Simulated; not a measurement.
Consider the following.

InSb:
```cif
data_InSb
_chemical_formula_sum 'Sb1 In1'
_space_group_name_H-M_alt 'P 1'
_space_group_IT_number 1
_cell_length_a 4.69169
_cell_length_b 4.69169
_cell_length_c 4.69169
_cell_angle_alpha 60.000
_cell_angle_beta 60.000
_cell_angle_gamma 60.000
loop_
_space_group_symop_operation_xyz
  'x, y, z'
loop_
_atom_site_label
_atom_site_type_symbol
_atom_site_fract_x
_atom_site_fract_y
_atom_site_fract_z
_atom_site_occupancy
Sb1 Sb 0.75000 0.75000 0.75000 1
In1 In 0.00000 0.00000 0.00000 1
```

This is the PBE-relaxed structure.

Question: All from PBE in a plane-wave PAW code, unless another level is named. Give the bulk modulus (Birch–Murnaghan fit).

Answer: 36.7 GPa.

Question: What about the elastic constants (relaxed ions, GPa)?

Answer: C11 = 54.2, C12 = 27.9, C44 = 25.3.

Space group F-43m (zinc blende). The PBE relaxation kept the symmetry of its start; phonons on a q-mesh show no instability. The measured gap is 0.26 eV (E0, Γ; static lattice; as given in arXiv:2302.06325), which this level misses. As this level gives no gap, shear constants depend on the k-mesh and smearing (Fermi–Dirac, 0.1 eV here). Scalar-relativistic: spin–orbit coupling is off unless named, which matters more the heavier the elements.

Potentials: the later of the program's two PAW sets.
